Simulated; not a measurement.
# Cubic perovskite KTaO3

The numbers are results of PBE (PAW), not measurements.

Numerical settings: plane-wave cutoff 520 eV, 6×6×6 k mesh, scalar-relativistic PAW data made under PBE.

Cell: measured lattice: a = b = c = 3.989 Å, α = β = γ = 90.00°.

```yaml
elastic constant C11: 464 GPa
elastic constant C12: 85.5 GPa
elastic constant C44: 100 GPa
Voigt–Reuss–Hill bulk modulus: 212 GPa
Voigt–Reuss–Hill shear modulus (Hill average): 130 GPa
young_modulus: 323 GPa
poisson_ratio: 0.245
```

Measured, for comparison: elastic constant C11 431 GPa, elastic constant C12 103 GPa, elastic constant C44 109 GPa (temperature not stated, not corrected to a static lattice; as tabulated in arXiv:2111.11352). Computed (rounded) less measured: elastic constant C11 +8 %, elastic constant C12 -17 %, elastic constant C44 -8 %. A static lattice is as a rule a little smaller and stiffer than an uncorrected measurement, which narrows the difference in the elastic constant C11 and would widen misses of the other sign.

Note: the cell isn't this level's own, so it is under some stress, which shifts stiffness and frequencies.

Elastic constants are with the ions relaxed.

Spin–orbit coupling is not included.

Static lattice: no zero-point or thermal effects.

Computing time: around 40 core-seconds (rough).

The program is a code for electronic structure.
